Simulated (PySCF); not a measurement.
**C4H10O: calculation and literature**

Atoms are numbered as in `[CH3:1][O:2][CH:3]([CH3:4])[CH3:5]` (H(Xn): hydrogen on atom n).

[PySCF: NMR shieldings at PBE0/pcSseg-1/GIAO; GFN2-xTB structure; isolated molecule; rapidly exchanging positions averaged; single conformer; relativity neglected]

Reference values: measured (solution, not stated per compound (mostly CDCl3 or CCl4); Pretsch, Buehlmann, Badertscher, Structure Determination of Organic Compounds, 4th ed. (2009)).
```tsv
atoms	quantity	reference	computed	computed, scaled
C3	δ ¹³C	72.6	77.4	73.5
C1	δ ¹³C	54.9	58.5	55.0
C4/C5	δ ¹³C	21.4	23.5	20.8
```

Reference values: measured (unspecified (compiled from literature); RSC Adv. 2025, Origin of 13C NMR chemical shifts elucidated based on molecular orbital theory (ESI)).
```csv
atoms,quantity,reference,computed,"computed, scaled"
C1,δ ¹³C,54.9,58.5,55.0
```

Reference values: measured (liquid, neat; K. Matsuzaki, S. Hayashi, W. Nakanishi, RSC Adv. 2024, ESI (observed values from its refs S1-S5)).
```
atoms      quantity  reference  computed  computed, scaled
   O2  δ ¹⁷O vs H2O       -2.0         –              10.1
```

Computed shifts are σ(ref) − σ with the named reference compound (TMS for H and C) calculated as an isolated molecule at the same level. The measured values may be among those fitted. Expected solution values come from regression of measured δ (H and C: mostly CDCl3, vs TMS) on computed σ: ¹³C (scatter 2.1 ppm rms, 2.3 ppm with the 2 outliers that the fit left out); ¹⁷O (scatter 11.6 ppm rms vs liquid water, solution or neat liquid). Occasional misses reach two or three times the rms, and more in compound classes unlike the fitted ones.

**Question.** How far are the unscaled ¹³C shifts from the references?

**Answer.** Mean signed difference +3.53 ppm, mean absolute 3.53 ppm over 4 comparisons; the largest is +4.8 ppm at C3 (sp3 CH bonded to O).

Timing: the PBE0/pcSseg-1 NMR shielding run behind this (15 atoms in its input) needed 9.9 s of wall time on one thread (processor not recorded).
